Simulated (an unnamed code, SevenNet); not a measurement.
**How well does each level of theory give the formation enthalpy of zinc-blende AlAs?**

Reference value: -0.61 eV/atom (measured, 298 K, no zero-point or thermal correction; as tabulated in Zhang et al. (2018), doi:10.1038/s41524-018-0065-z).

Problem. What do SevenNet-0, LDA, PBE, PBEsol, RPBE, PBE-D3(BJ), rVV10, HSE06, HSE06-D3(BJ) give, and how far is each from the reference?

Solution. 
```
level (code)           value (eV/atom)  difference (eV/atom)
---------------------  ---------------  --------------------
SevenNet-0                      -0.497                +0.113
LDA (unnamed code)                    -0.470                +0.140
PBE (unnamed code)                    -0.488                +0.122
PBEsol (unnamed code)                 -0.435                +0.175
RPBE (unnamed code)                   -0.463                +0.147
PBE-D3(BJ) (unnamed code)             -0.418                +0.192
rVV10 (unnamed code)                  -0.497                +0.113
HSE06 (unnamed code)                  -0.610                 0.000
HSE06-D3(BJ) (unnamed code)           -0.546                +0.064
```

Once the reference is moved by up to 0.030 eV/atom (a margin picked here for doubts on the reference and the settings, and for temperature and zero-point motion) and values within 0.010 eV/atom count as equal, the nearest can be HSE06 (0.000 eV/atom) or HSE06-D3(BJ) (+0.064 eV/atom). Farthest off among them: PBE-D3(BJ) (+0.192 eV/atom).

The measured value isn't corrected to a static lattice, so vibrations enter the comparison.  RPBE: the arsenic that serves as reference relaxed to widely spaced layers (about 41 Å³/atom) with a gap of 1.67 eV, where real grey arsenic is a much denser semimetal, so this value isn't taken against the real element's structure. HSE06: exact exchange on metals is sensitive to the k mesh and can open a false gap. HSE06: the run warned that the count of filled bands differs between k points. AlAs is taken at each level's own relaxed cell, but HSE06's energies for the elements Al and As come from single-point runs. Cutoffs and k meshes differ between the levels. The unnamed code's density-functional and Hartree–Fock values are scalar-relativistic unless marked +SOC, with PAW data made under PBE.

Machine-learned potentials (SevenNet-0) are trained on DFT data: a solid inside that data is no test of them.

Differences are worked out from the printed values.

The unnamed code is an electronic-structure program.
